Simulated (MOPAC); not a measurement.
Input for MOPAC: PM3 on CH3NO (SMILES NC=O), a point of a torsion scan.

```
PM3 1SCF PRECISE CHARGE=0 THREADS=1
CH3NO

N     -0.72057233 1     0.13930540 1     0.14722410 1
C      0.64547323 1     0.11531853 1     0.01332599 1
O      1.24514619 1     0.24418488 1    -1.01763193 1
H     -1.14939896 1    -0.68474843 1     0.53948150 1
H     -1.17403516 1     0.37407610 1    -0.73326693 1
H      1.14682629 1    -0.08026938 1     0.97896754 1
```

It printed:

```
*******************************************************************************
 **                                                                           **
 **                              MOPAC v23.2.5                                **
 **                                                                           **
 *******************************************************************************
 ** MOPAC's Digital Object Identifier: https://doi.org/10.5281/zenodo.6511958 **
 **                                                                           **
 ** Please cite the open-source release paper for use of this MOPAC version:  **
 ** J. E. Moussa and J. J. P. Stewart (2026)                                  **
 ** MOPAC: An open-source semiempirical molecular orbital program             **
 ** J. Open Source Softw., 11(119), 8025, https://doi.org/10.21105/joss.08025 **
 *******************************************************************************

                              PM3 CALCULATION RESULTS

 *******************************************************************************
 *  PM3        - The PM3 Hamiltonian to be used
 *
 *
 *
 *                 CHARGE ON SYSTEM = 0
 *
 *
 *
 *  PRECISE    - TIGHTER CRITERIA TO BE USED
 *  1SCF       - DO 1 SCF AND THEN STOP
 *  THREADS=1  - MULTI-THREADING NOT USED
 *  T=         - A TIME OF 172800.0 SECONDS REQUESTED
 *  DUMP=N     - RESTART FILE WRITTEN EVERY 7200.0 SECONDS REQUESTED
 *******************************************************************************
PM3 1SCF PRECISE CHARGE=0 THREADS=1
 CH3NO

   ATOM   CHEMICAL          X               Y               Z
  NUMBER   SYMBOL      (ANGSTROMS)     (ANGSTROMS)     (ANGSTROMS)

     1       N         -0.72057233  *   0.13930540  *   0.14722410  *
     2       C          0.64547323  *   0.11531853  *   0.01332599  *
     3       O          1.24514619  *   0.24418488  *  -1.01763193  *
     4       H         -1.14939896  *  -0.68474843  *   0.53948150  *
     5       H         -1.17403516  *   0.37407610  *  -0.73326693  *
     6       H          1.14682629  *  -0.08026938  *   0.97896754  *



          CARTESIAN COORDINATES

    NO.       ATOM           X           Y           Z

     1         N         -0.7206      0.1393      0.1472
     2         C          0.6455      0.1153      0.0133
     3         O          1.2451      0.2442     -1.0176
     4         H         -1.1494     -0.6847      0.5395
     5         H         -1.1740      0.3741     -0.7333
     6         H          1.1468     -0.0803      0.9790

  H: (PM3): J. J. P. STEWART, J. COMP. CHEM. 10, 209 (1989).
  C: (PM3): J. J. P. STEWART, J. COMP. CHEM. 10, 209 (1989).
  N: (PM3): J. J. P. STEWART, J. COMP. CHEM. 10, 209 (1989).
  O: (PM3): J. J. P. STEWART, J. COMP. CHEM. 10, 209 (1989).

           Empirical Formula: C H3 N O  =     6 atoms



      MOLECULAR POINT GROUP   :   C1


      RHF CALCULATION, NO. OF DOUBLY OCCUPIED LEVELS = 9


 -------------------------------------------------------------------------------
 PM3 1SCF PRECISE CHARGE=0 THREADS=1
 CH3NO



     1SCF WAS SPECIFIED, SO BFGS WAS NOT USED
     SCF FIELD WAS ACHIEVED


                              PM3 CALCULATION
                                                       MOPAC v23.2.5 Linux




          FINAL HEAT OF FORMATION =        -31.72726 KCAL/MOL =    -132.74687 KJ/MOL


          COSMO AREA              =         75.19 SQUARE ANGSTROMS
          COSMO VOLUME            =         56.41 CUBIC ANGSTROMS

          IONIZATION POTENTIAL    =         10.376939 EV
          HOMO LUMO ENERGIES (EV) =        -10.377  0.893
          NO. OF FILLED LEVELS    =          9
          MOLECULAR WEIGHT        =         45.0408         POINT GROUP:  C1

          MOLECULAR DIMENSIONS (Angstroms)

            Atom       Atom       Distance
            H     4    O     3     3.00356
            H     6    H     5     2.80156
            O     3    N     1     0.55921


          SCF CALCULATIONS        =          1





   ATOM   CHEMICAL          X               Y               Z
  NUMBER   SYMBOL      (ANGSTROMS)     (ANGSTROMS)     (ANGSTROMS)

     1       N         -0.72057233  *   0.13930540  *   0.14722410  *
     2       C          0.64547323  *   0.11531853  *   0.01332599  *
     3       O          1.24514619  *   0.24418488  *  -1.01763193  *
     4       H         -1.14939896  *  -0.68474843  *   0.53948150  *
     5       H         -1.17403516  *   0.37407610  *  -0.73326693  *
     6       H          1.14682629  *  -0.08026938  *   0.97896754  *

                             CARTESIAN COORDINATES

   1    N       -0.720572330     0.139305400     0.147224100
   2    C        0.645473230     0.115318530     0.013325990
   3    O        1.245146190     0.244184880    -1.017631930
   4    H       -1.149398960    -0.684748430     0.539481500
   5    H       -1.174035160     0.374076100    -0.733266930
   6    H        1.146826290    -0.080269380     0.978967540


           Empirical Formula: C H3 N O  =     6 atoms



      MOLECULAR POINT GROUP   :   C1


                  EIGENVALUES
 -38.28987 -30.79389 -21.46926 -18.03898 -16.97870 -15.42779 -14.06104 -11.04499
 -10.37694   0.89293   2.09519   3.32252   4.30295   5.35836   7.10026


              NET ATOMIC CHARGES AND DIPOLE CONTRIBUTIONS

  ATOM NO.   TYPE          CHARGE      No. of ELECS.   s-Pop       p-Pop
    1          N          -0.050064        5.0501     1.41013     3.63993
    2          C           0.235660        3.7643     1.19424     2.57010
    3          O          -0.356398        6.3564     1.85880     4.49760
    4          H           0.067231        0.9328     0.93277
    5          H           0.044555        0.9554     0.95544
    6          H           0.059015        0.9410     0.94098
 DIPOLE           X         Y         Z       TOTAL
 POINT-CHG.    -1.525    -0.485     2.017     2.574
 HYBRID        -0.149    -0.820    -0.429     0.938
 SUM           -1.674    -1.305     1.587     2.650


          ATOMIC ORBITAL ELECTRON POPULATIONS

     Atom    s        px        py        pz
    1  N   1.41013   1.01248   1.35594   1.27151
    2  C   1.19424   0.89595   0.76240   0.91175
    3  O   1.85880   1.71460   1.38612   1.39688
    4  H   0.93277
    5  H   0.95544
    6  H   0.94098

 **********************
 *                    *
 * JOB ENDED NORMALLY *
 *                    *
 **********************




 == MOPAC DONE ==
```

The run finished.

Cost: roughly 0.03 core-seconds.
